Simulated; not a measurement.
Question: BiIO in space group P4/nmm (No. 129; Bi on 2c, I on 2c, O on 2a) is relaxed with the unnamed program at the r²SCAN+D4 level (PAW). What lattice parameters of the conventional cell result?

Answer: a = 3.994 Å, c = 9.359 Å.

Question: Give the free coordinates with the occupied sites.

Answer: In one choice of origin and axes:

| atom | site | symmetry | x | y | z |
|---|---|---|---|---|---|
| Bi | 2c | 4mm | 0.5000 | 0.0000 | 0.1303 |
| I | 2c | 4mm | 0.0000 | 0.5000 | 0.3279 |
| O | 2a | -4m2 | 0.0000 | 0.0000 | 0.0000 |

Question: Is it a metal or does it have a gap at this level?

Answer: A gap of 1.92 eV, indirect.

Measured, for comparison: gap (eV) 1.85 [optical gap; temperature not stated; sources disagree; as given in Zhao Ran, Xinjiang Wang, Yuwei Li et al., npj Computational Materials (2018), arXiv:1808.07618] against 1.92 (1.51 with spin–orbit coupling). The calculation is for a static lattice.

The workflow started from a Materials Project entry (that database holds measured and hypothetical structures alike); the Crystallography Open Database files this formula in space group No. 129, but the cells were not matched. Its standing as an ambient phase is unchecked. Symmetry was held in the r²SCAN+D4 relaxation; whether a distortion lowers the energy is not shown. Spin–orbit coupling is left out wherever it is not named.

Potentials: the later of the program's two PAW sets.
